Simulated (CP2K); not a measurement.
# CH3F (fluoromethane): a chain of runs

Wanted: a geometry optimisation (RM1), then a short trajectory (RM1) of CH3F (fluoromethane). 

The calculation is run with CP2K 2026.2.

3 further runs of the same task are left out: 1 that didn't finish, 2 set aside as unsound or not needed.

**The experiment to reproduce.**

From NIST CCCBDB, for the gas: dipole moment 1.85 D.

Active Thermochemical Tables quotes, for the gas at 298.15 K: heat of formation -56.5 kcal/mol.

The runs below are set against these values where they give the same quantity.

## Step 1: The structure to begin with

CH3F: 5 atoms, total charge 0, spin state singlet. SMILES: `CF`. The shape is that of a PBE0-D4/def2-TZVP optimisation. The run starts from this shape.

Bond lengths: C1–F2 1.376 Å, C1–H3 1.092 Å, C1–H4 1.092 Å, C1–H5 1.092 Å. Angles: F2–C1–H3 109.1°, F2–C1–H4 109.1°, F2–C1–H5 109.1°, H3–C1–H4 109.9°, H3–C1–H5 109.9°, H4–C1–H5 109.9°.

## Step 2: A geometry optimisation at RM1 (run 1)

Input file qs.inp:

```
&GLOBAL
  PROJECT_NAME qs
  RUN_TYPE GEO_OPT
  PRINT_LEVEL LOW
&END GLOBAL

&FORCE_EVAL
  METHOD Quickstep
  &DFT
    CHARGE 0
    MULTIPLICITY 1
    &QS
      METHOD RM1
      EPS_DEFAULT 1.0E-10
      &SE
        &COULOMB
          CUTOFF [angstrom] 50
          RC_RANGE [angstrom] 0
        &END COULOMB
        &EXCHANGE
          CUTOFF [angstrom] 50
          RC_RANGE [angstrom] 0
        &END EXCHANGE
      &END SE
    &END QS
    &POISSON
      PERIODIC NONE
      POISSON_SOLVER ANALYTIC
    &END POISSON
    &SCF
      SCF_GUESS ATOMIC
      EPS_SCF 1.0E-07
      MAX_SCF 100
      ADDED_MOS 2
      &DIAGONALIZATION
        ALGORITHM STANDARD
      &END DIAGONALIZATION
      &MIXING
        METHOD DIRECT_P_MIXING
        ALPHA 0.4
      &END MIXING
    &END SCF
    &PRINT
      &MOMENTS
        PERIODIC F
        REFERENCE COM
        MAX_MOMENT 1
      &END MOMENTS
      &MULLIKEN OFF
      &END MULLIKEN
      &HIRSHFELD OFF
      &END HIRSHFELD
    &END PRINT
  &END DFT
  &SUBSYS
    &CELL
      ABC [angstrom] 18 17.5 17.8
      PERIODIC NONE
    &END CELL
    &COORD
      C     -0.050700     0.032900     0.007800
      F      1.094100    -0.710500    -0.168600
      H     -0.918700    -0.626900    -0.058000
      H     -0.104800     0.796000    -0.772000
      H     -0.019800     0.508500     0.990700
    &END COORD
    &TOPOLOGY
      &CENTER_COORDINATES
      &END CENTER_COORDINATES
    &END TOPOLOGY
  &END SUBSYS
&END FORCE_EVAL

&MOTION
  &GEO_OPT
    OPTIMIZER BFGS
    MAX_ITER 100
    MAX_FORCE 4.5E-04
    RMS_FORCE 3.0E-04
  &END GEO_OPT
  &PRINT
    &TRAJECTORY
      &EACH
        GEO_OPT 1
      &END EACH
    &END TRAJECTORY
    &FORCES ON
      &EACH
        GEO_OPT 1
      &END EACH
    &END FORCES
    &RESTART OFF
    &END RESTART
    &RESTART_HISTORY OFF
    &END RESTART_HISTORY
  &END PRINT
&END MOTION
```

On the command line:

```bash
OMP_NUM_THREADS=1 cp2k.psmp qs.inp > qs.out
```

The log of the run (excerpt; [...] marks lines left out):

```text
CP2K| version string:                                       CP2K version 2026.2
[...]
 GLOBAL| Method name                                                        CP2K
[...]
 GLOBAL| Run type                                                        GEO_OPT
[...]
                             - Atoms:                                          5
[...]
                             - Spherical basis functions:                     11
[...]
 Number of electrons:                                                         14
[...]
     1 P_Mix/Diag. 0.40E+00    0.0     0.75838339       -21.1676751005 -2.12E+01
[...]
  *** SCF run converged in    16 steps ***
[...]
 ENERGY| Total FORCE_EVAL ( QS ) energy [hartree]            -24.093514472290298
[...]
 OPT| Step number                                                              0
[...]
 OPT| Total energy [hartree]                                      -24.0935144723
[...]
 OPT| Step number                                                              2
[...]
 OPT| Total energy [hartree]                                      -24.0945617185
[...]
 OPT| Step number                                                              3
[...]
 OPT| Total energy [hartree]                                      -24.0945631852
[...]
 ***                    GEOMETRY OPTIMIZATION COMPLETED                      ***
[...]
     8 DIIS/Diag.  0.58E-07    0.0     0.00000007       -24.0945631852 -6.39E-14
  *** SCF run converged in     8 steps ***
  Core-core repulsion energy [eV]:                            532.71831900316408
  Core Hamiltonian energy [eV]:                             -1082.11583725807077
  Two-electron integral energy [eV]:                         -212.49777886834457
  Electronic energy [eV]:                                   -1188.36472669224304
  Total energy [eV]:                                         -655.64640768907896
  Atomic reference energy [eV]:                               653.35278589073698
  Heat of formation [kcal/mol]:                               -52.89217937959035
[...]
 SE_DIPOLE| Moment [Debye]          1.40431759      -0.91194348      -0.21640865
 SE_DIPOLE| Derivative [a.u.]       0.00000000       0.00000000       0.00000000
 ENERGY| Total FORCE_EVAL ( QS ) energy [hartree]            -24.094563185220288
[...]
```

It took 0.22 s on 1 thread of Arm Neoverse V2, shared host.

The path in brief:

| step | energy from the first frame kept (eV) | largest force (eV/Å) |
| --- | --- | --- |
| 1 | 0.0000 | 0.3796 |
| 2 | -0.0012 | 0.0561 |
| 3 | -0.0012 | 0.0076 |
| 4 | -0.0012 | 0.0076 |

After the run. Bond lengths: C1–F2 1.348 Å, C1–H3 1.102 Å, C1–H4 1.102 Å, C1–H5 1.102 Å. Angles: F2–C1–H3 110.2°, F2–C1–H4 110.2°, F2–C1–H5 110.2°, H3–C1–H4 108.7°, H3–C1–H5 108.7°, H4–C1–H5 108.7°.

[end of part 1 of 2]
